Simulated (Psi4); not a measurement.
# B3LYP/6-31G(d) (Cartesian functions) run of OF2 (oxygen difluoride)

What is the vertical singlet–triplet gap of OF2 (oxygen difluoride) at B3LYP/6-31G* (Cartesian functions)? 

The results are computed with Psi4 1.11.

**Measured values to compare with.**

From NIST CCCBDB, for the gas: dipole moment 0.3 D.

How close the calculation comes is told below.

**1. The structure to begin with**

OF2: 3 atoms, total charge 0, spin state singlet. As SMILES, `FOF`. The shape is that of a PBE0-D4/def2-TZVP optimisation.

Bond lengths: F1–O2 1.381 Å, O2–F3 1.381 Å. Angles: F1–O2–F3 103.9°.

**2. Energy and forces at B3LYP/6-31G(d) (Cartesian functions)**

Contents of f2o.json:

```json
{
 "schema_name": "qcschema_input",
 "schema_version": 1,
 "molecule": {
  "schema_name": "qcschema_molecule",
  "schema_version": 2,
  "symbols": ["F", "O", "F"],
  "geometry": [1.80145702, -0.64243129, 0.92269657, 0.00098266, 1.06563546, 0.11723861, -1.80243967, -0.42322306, -1.03993518],
  "molecular_charge": 0,
  "molecular_multiplicity": 1,
  "fix_symmetry": "c1",
  "fix_com": true,
  "fix_orientation": true
 },
 "driver": "gradient",
 "model": {
  "method": "b3lyp",
  "basis": "6-31G*"
 },
 "keywords": {
  "puream": false,
  "e_convergence": 1e-09,
  "d_convergence": 1e-08,
  "scf_type": "pk",
  "dft_radial_points": 99,
  "dft_spherical_points": 590,
  "scf_properties": ["LOWDIN_CHARGES", "MAYER_INDICES", "MULLIKEN_CHARGES"]
 }
}
```

Run with:

```
psi4 --qcschema f2o.json -n 1 --memory 2200MB
```

stdout:

```text
[...]
  Running in c1 symmetry.
[...]
  Nuclear repulsion =   74.899326465637358
[...]
  Multiplicity = 1
[...]
  Nalpha       = 13
  Nbeta        = 13
[...]
    Number of basis functions: 45
[...]
   @RKS iter   1:  -274.62134715488270   -3.50700e-01   6.40223e-03 DIIS/ADIIS
[...]
   @RKS iter  11:  -274.64872900594060   -3.41061e-13   5.51870e-10 DIIS
[...]
    Orbital Energies [Eh]
    ---------------------
    Doubly Occupied:
       1A    -24.775521     2A    -24.775518     3A    -19.365670
       4A     -1.347904     5A     -1.227770     6A     -0.931825
       7A     -0.616948     8A     -0.570001     9A     -0.545688
      10A     -0.450485    11A     -0.436736    12A     -0.431464
      13A     -0.323317
[...]
  @RKS Final Energy:  -274.64872900594060
   => Energetics <=
    Nuclear Repulsion Energy =             74.8993264656373583
    One-Electron Energy =                -530.4932376373241141
    Two-Electron Energy =                 204.6494077033229928
    DFT Exchange-Correlation Energy =     -23.7042255375768818
    Empirical Dispersion Energy =           0.0000000000000000
    VV10 Nonlocal Energy =                  0.0000000000000000
    Total Energy =                       -274.6487290059405950
[...]
 Multipole Moments:
 ------------------------------------------------------------------------------------
     Multipole            Electronic (a.u.)      Nuclear  (a.u.)        Total (a.u.)
 ------------------------------------------------------------------------------------
 L = 1.  Multiply by 2.5417464519 to convert [e a0] to [Debye]
 Dipole X            :          0.0010534           -0.0009826            0.0000709
 Dipole Y            :          1.1303340           -1.0658055            0.0645285
 Dipole Z            :          0.1243441           -0.1172386            0.0071055
 Magnitude           :                                                    0.0649186
[...]
  Mulliken Charges: (a.u.)
   Center  Symbol    Alpha    Beta     Spin     Total
       1     F     4.55442  4.55442  0.00000 -0.10883
       2     O     3.89117  3.89117  0.00000  0.21767
       3     F     4.55442  4.55442  0.00000 -0.10884
   Total alpha = 13.00000, Total beta = 13.00000, Total charge =  0.00000
  Lowdin Charges: (a.u.)
   Center  Symbol    Alpha    Beta     Spin     Total
       1     F     4.53630  4.53630  0.00000 -0.07260
       2     O     3.92721  3.92721  0.00000  0.14558
       3     F     4.53649  4.53649  0.00000 -0.07298
[...]
  -Total Gradient:
     Atom            X                  Y                   Z
    ------   -----------------  -----------------  -----------------
       1       -0.015505037973     0.013458549927    -0.007073277563
       2       -0.000018277064    -0.025040941666    -0.002752273326
       3        0.015523299345     0.011566972957     0.009823853750
[...]
```

The result, in JSON:

```text
{
 "driver": "gradient",
 "model": {
  "method": "b3lyp",
  "basis": "6-31G*"
 },
 "success": true,
 "return_result": [-0.015505037973333038, 0.01345854992725605, -0.0070732775632810704, -1.8277064007219827e-05, -0.025040941666183536, -0.002752273326317882, 0.015523299345033909, 0.011566972956789462, 0.009823853750217854],
 "properties": {
  "calcinfo_nbasis": 45,
  "calcinfo_nmo": 45,
  "calcinfo_nalpha": 13,
  "calcinfo_nbeta": 13,
  "calcinfo_natom": 3,
  "nuclear_repulsion_energy": 74.89932646563736,
  "return_energy": -274.6487290059406,
  "return_gradient": [-0.015505037973333038, 0.01345854992725605, -0.0070732775632810704, -1.8277064007219827e-05, -0.025040941666183536, -0.002752273326317882, 0.015523299345033909, 0.011566972956789462, 0.009823853750217854],
  "scf_one_electron_energy": -530.4932376373241,
  "scf_two_electron_energy": 204.649407703323,
  "scf_xc_energy": -23.704225537576882,
  "scf_dipole_moment": [7.087034704618411e-05, 0.0645285328798646, 0.007105495548724361],
  "scf_total_energy": -274.6487290059406,
  "scf_total_gradient": [-0.015505037973333038, 0.01345854992725605, -0.0070732775632810704, -1.8277064007219827e-05, -0.025040941666183536, -0.002752273326317882, 0.015523299345033909, 0.011566972956789462, 0.009823853750217854],
  "scf_iterations": 11
 }
}
```

It took 13 s on 1 thread of Intel Xeon at 2.50GHz (Skylake/Cascade Lake), shared host; peak memory 0.42 GiB.

**3. The triplet**

Contents of job.json:

```json
{
 "schema_name": "qcschema_input",
 "schema_version": 1,
 "molecule": {
  "schema_name": "qcschema_molecule",
  "schema_version": 2,
  "symbols": ["F", "O", "F"],
  "geometry": [1.80145702, -0.64243129, 0.92269657, 0.00098266, 1.06563546, 0.11723861, -1.80243967, -0.42322306, -1.03993518],
  "molecular_charge": 0,
  "molecular_multiplicity": 3,
  "fix_symmetry": "c1",
  "fix_com": true,
  "fix_orientation": true
 },
 "driver": "gradient",
 "model": {
  "method": "b3lyp",
  "basis": "6-31G*"
 },
 "keywords": {
  "reference": "uks",
  "puream": false,
  "e_convergence": 1e-09,
  "d_convergence": 1e-08,
  "scf_type": "pk",
  "dft_radial_points": 99,
  "dft_spherical_points": 590,
  "maxiter": 100
 }
}
```

Run with:

```
psi4 --qcschema job.json -n 1 --memory 2200MB
```

stdout:

```text
[...]
  Running in c1 symmetry.
[...]
  Nuclear repulsion =   74.899326465637358
[...]
  Multiplicity = 3
[...]
  Nalpha       = 14
  Nbeta        = 12
[...]
    Number of basis functions: 45
[...]
   @UKS iter   1:  -274.48652918147042   -2.15882e-01   6.95739e-03 DIIS/ADIIS
[...]
   @UKS iter  13:  -274.51862767278283   -6.25278e-13   5.28799e-09 DIIS
[...]
   @S^2 Observed:                2.008260415E+00
[...]
    Orbital Energies [Eh]
    ---------------------
    Alpha Occupied:
       1A    -24.747860     2A    -24.747827     3A    -19.377659
       4A     -1.353538     5A     -1.224521     6A     -0.966893
       7A     -0.626168     8A     -0.598442     9A     -0.584168
      10A     -0.456070    11A     -0.434816    12A     -0.422053
      13A     -0.371821    14A     -0.185871
    Alpha Virtual:
      15A     -0.057136    16A      0.693012    17A      0.746781
      18A      0.785197    19A      0.785824    20A      1.055009
      21A      1.065160    22A      1.143052    23A      1.154545
      24A      1.179504    25A      1.303388    26A      1.425938
[...]
  @UKS Final Energy:  -274.51862767278283
   => Energetics <=
    Nuclear Repulsion Energy =             74.8993264656373583
    One-Electron Energy =                -530.7208379760146499
    Two-Electron Energy =                 205.0503823741813960
    DFT Exchange-Correlation Energy =     -23.7474985365869848
    Empirical Dispersion Energy =           0.0000000000000000
    VV10 Nonlocal Energy =                  0.0000000000000000
    Total Energy =                       -274.5186276727828272
[...]
 Multipole Moments:
 ------------------------------------------------------------------------------------
     Multipole            Electronic (a.u.)      Nuclear  (a.u.)        Total (a.u.)
 ------------------------------------------------------------------------------------
 L = 1.  Multiply by 2.5417464519 to convert [e a0] to [Debye]
 Dipole X            :          0.0012802           -0.0009826            0.0002977
 Dipole Y            :          1.3130026           -1.0658055            0.2471971
 Dipole Z            :          0.1444729           -0.1172386            0.0272343
 Magnitude           :                                                    0.2486930
[...]
  -Total Gradient:
     Atom            X                  Y                   Z
    ------   -----------------  -----------------  -----------------
       1       -0.144173097908     0.071304023759    -0.071666572575
       2       -0.000193167800    -0.125143162416    -0.013810734104
       3        0.144366248432     0.053822486122     0.085475473561
[...]
```

The result, in JSON:

```text
{
 "driver": "gradient",
 "model": {
  "method": "b3lyp",
  "basis": "6-31G*"
 },
 "success": true,
 "return_result": [-0.14417309790793004, 0.0713040237591008, -0.07166657257527229, -0.0001931677998498756, -0.1251431624160515, -0.013810734104108335, 0.14436624843205706, 0.05382248612193161, 0.0854754735606204],
 "properties": {
  "calcinfo_nbasis": 45,
  "calcinfo_nmo": 45,
  "calcinfo_nalpha": 14,
  "calcinfo_nbeta": 12,
  "calcinfo_natom": 3,
  "nuclear_repulsion_energy": 74.89932646563736,
  "return_energy": -274.5186276727828,
  "return_gradient": [-0.14417309790793004, 0.0713040237591008, -0.07166657257527229, -0.0001931677998498756, -0.1251431624160515, -0.013810734104108335, 0.14436624843205706, 0.05382248612193161, 0.0854754735606204],
  "scf_one_electron_energy": -530.7208379760146,
  "scf_two_electron_energy": 205.0503823741814,
  "scf_xc_energy": -23.747498536586985,
  "scf_dipole_moment": [0.00029767301434305976, 0.24719709524459477, 0.02723429606302402],
  "scf_total_energy": -274.5186276727828,
  "scf_total_gradient": [-0.14417309790793004, 0.0713040237591008, -0.07166657257527229, -0.0001931677998498756, -0.1251431624160515, -0.013810734104108335, 0.14436624843205706, 0.05382248612193161, 0.0854754735606204],
  "scf_iterations": 13
 }
}
```

It took 19 s on 1 thread of Intel Xeon at 2.50GHz (Skylake/Cascade Lake), shared host; peak memory 0.42 GiB.

**4. What came out**

At B3LYP/6-31G* (Cartesian functions):

| quantity | value |
| --- | --- |
| singlet: total energy | -274.64873 Eh |
| singlet: dipole moment | 0.17 D |
| singlet: HOMO energy | -8.80 eV |
| singlet: LUMO energy | -1.77 eV |
| singlet: HOMO–LUMO gap | 7.03 eV |
| singlet: largest force on an atom | 1.295 eV/Å |
| triplet: total energy | -274.51863 Eh |
| triplet: dipole moment | 0.63 D |
| triplet: HOMO energy (highest over α and β) | -5.06 eV |
| triplet: ⟨S²⟩ | 2.008 |
| triplet: largest force on an atom | 9.060 eV/Å |
| vertical energy of the triplet above the singlet | 3.540 eV |

**Reading.** At this shape the triplet lies 3.54 eV (82 kcal/mol) above the singlet. The largest force (singlet) is 1.30 eV/Å: the shape isn't a stationary point for this species at this level. At B3LYP/6-31G*: Experiment gives 0.30 D for the dipole moment (NIST CCCBDB), so the computed value is 0.13 D (45 %) too low.
